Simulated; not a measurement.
# PH2+ (singlet): one geometry, many settings at distance P1–H3 = 1.754 Å

What do other methods and options give for PH2+ (singlet) at this geometry, and how long do they take?

Computed with an electronic-structure code, Gaussian basis. Level: the settings change from run to run.

9 further runs of the same task are left out: 9 that didn't finish. Runs told in other sessions of the task aren't counted.

## Step 1: The geometry

The geometry derives from a PBE0/def2-TZVP stationary point (not a proven minimum). One bond is set to the value named and the two fragments are kept rigid.

3 atoms, charge 1, spin multiplicity 1.

Atoms are counted from 1 here; the program's logs count them from 0.

Bond lengths: P1–H2 1.429 Å.

## Step 2: CCSDT(Q) on RHF/6-31G

Input file in.yaml:

```yaml
crystal:
  periodic: [false, false, false]
  atoms:
    - {symbol: P, position_ang: [0.000000, -0.067737, -0.007121]}
    - {symbol: H, position_ang: [0.000000, 0.927658, -1.032677]}
    - {symbol: H, position_ang: [0.000000, 1.153880, 1.251516]}
basis:
  gaussian: {orbitals: 6-31G}
total_charge: 1
magnetization: {spin_polarized: false}
correlation: {method: ccsdt_q, electrons: all}
scf: {lower_state_search: full}
output: {forces: true}
```

The run is started by

```
dft run in.yaml --threads 1 --pin off --events-out ev --progress --plain --max-ram 2393MiB
```

The program printed:

```text
Functional definition: HF
  name "HF"
  cite "Fock, Z. Phys. 61, 126 (1930) doi:10.1007/BF01340294"
  parent pbe
  exchange = exact_x
  correlation = 0
336 factors; integrals over basis functions are off by at most 6.2e-8 eV
mean field evaluation 1: about -9290.8567 eV, gradient 4.9e0 eV
mean field evaluation 2: about -9290.8563 eV, gradient 4.9e0 eV
mean field evaluation 4: about -9290.9625 eV, gradient 2.1e-1 eV
mean field evaluation 8: about -9290.9629 eV, gradient 1.5e-5 eV
mean field evaluation 16: about -9290.9629 eV, gradient 1.2e-2 eV
mean field -9290.96293448 eV, -341.4365902011 hartree, gradient 1.4e-6 eV, S^2 0.000000; 1 other end points of the search recorded, 0 dependent functions left out; unrestricted orbitals would lower it
reference -9290.96293448 eV, -341.4365902011 hartree; 8, 8 occupied and 9, 9 virtual orbitals, 336 factors
second order -1.50798846 eV of doubles, -0.00000000 eV of singles
cycle   1  -1.90089151 eV  change   -3.9e-1 eV  update   6.6e-2
cycle   2  -2.18748830 eV  change   -2.9e-1 eV  update   3.2e-2
cycle   3  -2.19721048 eV  change   -9.7e-3 eV  update   7.2e-3
cycle   4  -2.19979832 eV  change   -2.6e-3 eV  update   3.2e-3
cycle   5  -2.19949081 eV  change    3.1e-4 eV  update   1.5e-3
cycle   6  -2.19945310 eV  change    3.8e-5 eV  update   6.6e-4
cycle   7  -2.19964521 eV  change   -1.9e-4 eV  update   2.5e-4
cycle   8  -2.19956379 eV  change    8.1e-5 eV  update   9.4e-5
cycle   9  -2.19955266 eV  change    1.1e-5 eV  update   3.5e-5
cycle  10  -2.19957361 eV  change   -2.1e-5 eV  update   1.3e-5
cycle  11  -2.19957768 eV  change   -4.1e-6 eV  update   5.4e-6
cycle  12  -2.19957363 eV  change    4.0e-6 eV  update   2.0e-6
cycle  13  -2.19957242 eV  change    1.2e-6 eV  update   6.2e-7
perturbative correction -0.00196072 eV, -0.0000720550 hartree
the calculation of the forces begins
Total energy: -9293.16446761 eV, -341.5174950516 hartree
Atom 0 at     0.000000    -0.067737    -0.007121 Å, force     0.000000     1.176041     2.273979 eV/Å
Atom 1 at     0.000000     0.927658    -1.032677 Å, force     0.000000     0.508384    -0.603276 eV/Å
Atom 2 at     0.000000     1.153880     1.251516 Å, force    -0.000000    -1.684426    -1.670702 eV/Å
Dipole moment:     0.000000     0.231919    -0.030128 e Å
```

It took 4.3 s on 1 thread of Arm Neoverse V2, shared host.

From the report: correlation -2.2015 eV; T1 0.008; largest double amplitude 0.12.

## Step 3: CCSDT(Q)/B on UHF/def2-SVPD

Input file in.yaml:

```yaml
crystal:
  periodic: [false, false, false]
  atoms:
    - {symbol: P, position_ang: [0.000000, -0.067737, -0.007121]}
    - {symbol: H, position_ang: [0.000000, 0.927658, -1.032677]}
    - {symbol: H, position_ang: [0.000000, 1.153880, 1.251516]}
basis:
  gaussian: {orbitals: def2-SVPD}
total_charge: 1
magnetization: {spin_polarized: true, initial_magnetization: 0}
correlation: {method: ccsdt_q_b, electrons: outside_noble_gas}
accuracy: high
```

Same command.

The program printed:

```text
Functional definition: HF
  name "HF"
  cite "Fock, Z. Phys. 61, 126 (1930) doi:10.1007/BF01340294"
  parent pbe
  exchange = exact_x
  correlation = 0
707 factors; integrals over basis functions are off by at most 3.8e-9 eV
mean field evaluation 1: about -9289.5806 eV, gradient 4.5e0 eV
mean field evaluation 2: about -9289.5805 eV, gradient 4.5e0 eV
mean field evaluation 4: about -9289.7928 eV, gradient 2.2e-1 eV
mean field evaluation 8: about -9289.7934 eV, gradient 7.1e-7 eV
mean field evaluation 16: about -9289.6285 eV, gradient 2.3e0 eV
mean field evaluation 32: about -9289.7934 eV, gradient 2.0e-3 eV
mean field evaluation 64: about -9287.4283 eV, gradient 7.9e0 eV
mean field evaluation 96: about -9289.8904 eV, gradient 3.7e-1 eV
mean field evaluation 128: about -9286.9063 eV, gradient 2.4e-3 eV
mean field evaluation 160: about -9286.9063 eV, gradient 7.8e-3 eV
mean field -9289.90048846 eV, -341.3975460302 hartree, gradient 1.2e-8 eV, S^2 0.398004; 5 other end points of the search recorded, 0 dependent functions left out
determinant -9289.90048846 eV, -341.3975460302 hartree, with singles and doubles -9293.45914397 eV, -341.5283242079 hartree
determinant -9288.80687917 eV, -341.3573566300 hartree, with singles and doubles -9291.87906659 eV, -341.4702574353 hartree
determinant -9286.90627873 eV, -341.2875108523 hartree, with singles and doubles -9290.11232439 eV, -341.4053308570 hartree
determinant -9289.79342765 eV, -341.3936116182 hartree, with singles and doubles -9293.49906466 eV, -341.5297912665 hartree
determinant -9289.90048846 eV, -341.3975460302 hartree, with singles and doubles -9293.47573881 eV, -341.5289340571 hartree
determinant -9289.79342765 eV, -341.3936116182 hartree, with singles and doubles -9293.48649696 eV, -341.5293294120 hartree
5 core orbitals not correlated: weight in the atoms' cores, before any rotation towards them, 1.000 or more for the frozen orbitals, at most 0.000 for the correlated occupied ones
reference -9289.79342765 eV, -341.3936116182 hartree; 3, 3 occupied and 32, 32 virtual orbitals, 707 factors
second order -2.82182575 eV of doubles, -0.00000000 eV of singles
cycle   1  -3.39245776 eV  change   -5.7e-1 eV  update   7.1e-2
cycle   2  -3.77895368 eV  change   -3.9e-1 eV  update   3.4e-2
cycle   3  -3.80087924 eV  change   -2.2e-2 eV  update   1.1e-2
cycle   4  -3.80793645 eV  change   -7.1e-3 eV  update   5.1e-3
cycle   5  -3.80805008 eV  change   -1.1e-4 eV  update   2.1e-3
cycle   6  -3.80736815 eV  change    6.8e-4 eV  update   1.0e-3
cycle   7  -3.80789881 eV  change   -5.3e-4 eV  update   5.3e-4
cycle   8  -3.80800785 eV  change   -1.1e-4 eV  update   2.1e-4
cycle   9  -3.80783403 eV  change    1.7e-4 eV  update   8.1e-5
cycle  10  -3.80783352 eV  change    5.1e-7 eV  update   3.4e-5
cycle  11  -3.80786484 eV  change   -3.1e-5 eV  update   1.7e-5
cycle  12  -3.80786568 eV  change   -8.3e-7 eV  update   6.7e-6
cycle  13  -3.80785869 eV  change    7.0e-6 eV  update   3.1e-6
cycle  14  -3.80785457 eV  change    4.1e-6 eV  update   1.0e-6
cycle  15  -3.80785444 eV  change    1.2e-7 eV  update   3.7e-7
cycle  16  -3.80785503 eV  change   -5.9e-7 eV  update   1.6e-7
cycle  17  -3.80785510 eV  change   -6.1e-8 eV  update   7.5e-8
cycle  18  -3.80785506 eV  change    4.0e-8 eV  update   4.6e-8
cycle  19  -3.80785505 eV  change    4.9e-9 eV  update   3.0e-8
cycle  20  -3.80785504 eV  change    7.7e-9 eV  update   2.6e-8
cycle  21  -3.80785506 eV  change   -1.3e-8 eV  update   2.5e-8
cycle  22  -3.80785506 eV  change  -5.9e-10 eV  update   1.1e-8
cycle  23  -3.80785505 eV  change    4.1e-9 eV  update   4.9e-9
cycle  24  -3.80785505 eV  change  -4.3e-10 eV  update   2.3e-9
cycle  25  -3.80785505 eV  change  -8.2e-10 eV  update   1.2e-9
cycle  26  -3.80785505 eV  change  -6.4e-10 eV  update  5.8e-10
perturbative correction -0.00417499 eV, -0.0001534279 hartree
Total energy: -9293.60545769 eV, -341.5337011383 hartree
```

Wall time 7.5 s (1 thread of Arm Neoverse V2, shared host).

From the report: ⟨S²⟩ of the determinant 0.000 (pure singlet: 0.00); correlation -3.8120 eV; T1 0.016; largest double amplitude 0.10.

## Step 4: MRCISD+Q(relaxed)(4,7)/def2-mTZVP

Input file in.yaml:

```yaml
crystal:
  periodic: [false, false, false]
  atoms:
    - {symbol: P, position_ang: [0.000000, -0.067737, -0.007121]}
    - {symbol: H, position_ang: [0.000000, 0.927658, -1.032677]}
    - {symbol: H, position_ang: [0.000000, 1.153880, 1.251516]}
basis:
  gaussian: {orbitals: def2-mTZVP}
total_charge: 1
correlation: {method: fic_mrcisd_q_relaxed, electrons: outside_noble_gas, active_space: {window: {electrons: 4, orbitals: 7}}}
```

Launched as before.

The program printed:

```text
Functional definition: HF
  name "HF"
  cite "Fock, Z. Phys. 61, 126 (1930) doi:10.1007/BF01340294"
  parent pbe
  exchange = exact_x
  correlation = 0
247 factors; integrals over basis functions are off by at most 8.9e-4 eV
mean field evaluation 1: about -9292.2851 eV, gradient 6.7e0 eV
mean field evaluation 2: about -9292.2854 eV, gradient 6.7e0 eV
mean field evaluation 4: about -9292.5036 eV, gradient 3.4e-1 eV
mean field evaluation 8: about -9292.5045 eV, gradient 1.3e-6 eV
mean field -9292.50449694 eV, -341.4932415767 hartree, gradient 6.3e-6 eV, S^2 0.000000; 0 other end points of the search recorded, 0 dependent functions left out; unrestricted orbitals would lower it
reference -9292.50449694 eV, -341.4932415767 hartree; 8, 8 occupied and 20, 20 virtual orbitals, 247 factors
state -9294.37994000 eV, -341.5621628379 hartree
contracted CI cycle   1: correlation 0.00000000 eV, 0.0000000000 hartree, residual 9.13e0 eV
contracted CI cycle   2: correlation -1.28987255 eV, -0.0474019418 hartree, residual 2.41e0 eV
contracted CI cycle   3: correlation -1.40014590 eV, -0.0514544128 hartree, residual 1.02e0 eV
contracted CI cycle   4: correlation -1.42006613 eV, -0.0521864677 hartree, residual 5.05e-1 eV
contracted CI cycle   5: correlation -1.42469533 eV, -0.0523565876 hartree, residual 2.20e-1 eV
contracted CI cycle   6: correlation -1.42555580 eV, -0.0523882093 hartree, residual 8.87e-2 eV
contracted CI cycle   7: correlation -1.42569499 eV, -0.0523933247 hartree, residual 3.89e-2 eV
contracted CI cycle   8: correlation -1.42572432 eV, -0.0523944025 hartree, residual 1.98e-2 eV
contracted CI cycle   9: correlation -1.42573269 eV, -0.0523947098 hartree, residual 1.07e-2 eV
contracted CI cycle  10: correlation -1.42573503 eV, -0.0523947958 hartree, residual 5.52e-3 eV
contracted CI cycle  11: correlation -1.42573560 eV, -0.0523948169 hartree, residual 2.58e-3 eV
contracted CI cycle  12: correlation -1.42573571 eV, -0.0523948211 hartree, residual 1.09e-3 eV
state -9294.37994000 eV, -341.5621628379 hartree; corrected -9295.85165877 eV, -341.6162475052 hartree
Total energy: -9295.85165877 eV, -341.6162475052 hartree
```

Run time: 1.8 s. Hardware: 1 thread of Arm Neoverse V2, shared host.

From the report: 221 determinants; active occupations 1.94, 1.91, 0.07, 0.06, 0.01, 0.01, 0.00.

[end of part 1 of 2]
